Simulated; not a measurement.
**CeN: computed property card**

CeN (rock salt, Fm-3m), a = b = c = 4.9893 Å, α = β = γ = 90.00°; the cell used has 2 atoms.

Space group Fm-3m (No. 225), rock salt; conventional cell a = b = c = 4.989 Å, α = β = γ = 90.00°.

Method: DFT-PBEsol with PAW potentials. Geometry: relaxed at this level of theory. Other levels are named where they apply.

**Cell and energy**

```json
{
  "volume_per_atom": "15.52 Å³",
  "density": "8.24 g/cm³",
  "Formation energy from the elements (no fitted shifts)": "-1.55 eV/atom"
}
```

**Electronic structure**

```json
{
 "electronic_character": "metallic (no gap)",
 "Density of states at the Fermi level": "1.4 states/eV per atom (mean over ±0.08 eV)",
 "Gap with spin–orbit coupling": "none (metallic)"
}
```

**Magnetism**

```json
{
 "magnetic_order": "non-magnetic (starting moments vanished)"
}
```

**Mechanics**

```json
{
  "Bulk modulus (Birch–Murnaghan fit)": "168 GPa",
  "Pressure derivative B′": "4.4",
  "Elastic constants (relaxed ions, GPa)": "C11 = 301, C12 = 98.5, C44 = 67.6",
  "mechanical_stability": "stable (all eigenvalues of C positive)",
  "hill_bulk_and_shear_moduli": "166 and 79.5 GPa",
  "Young's modulus": "206 GPa",
  "Poisson's ratio": "0.29",
  "debye_temperature_from_the_elastic_constants": "414 K"
}
```

**Charges**

```json
{
  "bader_charges": "Ce +1.63, N -1.63 e"
}
```

Measured values beside these (the calculation is for a static lattice, so differences also hold thermal and zero-point effects unless the basis says static lattice):

```tsv
quantity	measured	PBEsol	basis and source
B₀ (GPa)	135	168	room temperature; sources disagree; as given in Morten B. Nielsen, Davide Ceresoli, Jens-Erik Jørgensen et al., Journal of Applied Physics (2017), arXiv:1701.04237
ΔH_f (eV/atom)	-1.69	-1.55	room temperature; 298 K; as given in Amanda Wang, Ryan Kingsbury, Matthew McDermott et al., Scientific Reports (2021), doi:10.1038/s41598-021-94550-5
```

The workflow started from an entry of the Crystallography Open Database (COD). Whether it is the stable phase at ambient conditions was not checked. The PBEsol relaxation kept the symmetry of its start; its stability against distortions is not shown here. The workflow began spin-polarised and lost its moments. The cell computed holds one magnetic atom, so no antiferromagnetic order was within reach. The 4f shell is in the valence. No Hubbard U is applied. As this level gives no gap, shear constants depend on the k-mesh and smearing (Fermi–Dirac, 0.1 eV here). On the denser mesh and wider smearing of the elastic run this cell carries a stress of 0.7 GPa. The references are the lowest solids computed at this level, not always the standard phases (solids in place of the gases). Spin–orbit coupling is left out wherever it is not named.

Potentials: the later of the program's two PAW sets.
